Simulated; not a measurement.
## Chalcopyrite AgInS2, band gap

Reference value: 1.87 eV (measured, temperature not stated, not corrected to a static lattice, direct or pseudo-direct at Γ; as tabulated in Ghosh et al. (2024), arXiv:2401.16805).

Q: What do HSE06, PBE0, r²SCAN0 give, and how far is each from the reference?

A: 
```tsv
level (code)	value (eV)	difference (eV)
HSE06	1.39	-0.48
PBE0	2.02	+0.15
r²SCAN0	2.28	+0.41
```

Once the reference is moved by up to 0.15 eV (a margin picked here for doubts on the reference and the settings, and for temperature and zero-point motion) and values within 0.03 eV count as equal, the nearest can be PBE0 (+0.15 eV) or HSE06 (-0.48 eV).

Computed values are for a static lattice; measured ones hold zero-point and thermal shifts unless a correction is named. Levels without +SOC have no spin–orbit coupling; where heavier elements are present it shifts gaps, mostly down, and can invert bands.  Values are at the PBEsol cell. Cutoffs differ between the levels. The program's density-functional and Hartree–Fock values are scalar-relativistic unless marked +SOC, with PAW data made under PBE.

Differences are worked out from the printed values.

The program is a quantum-chemistry and plane-wave code.
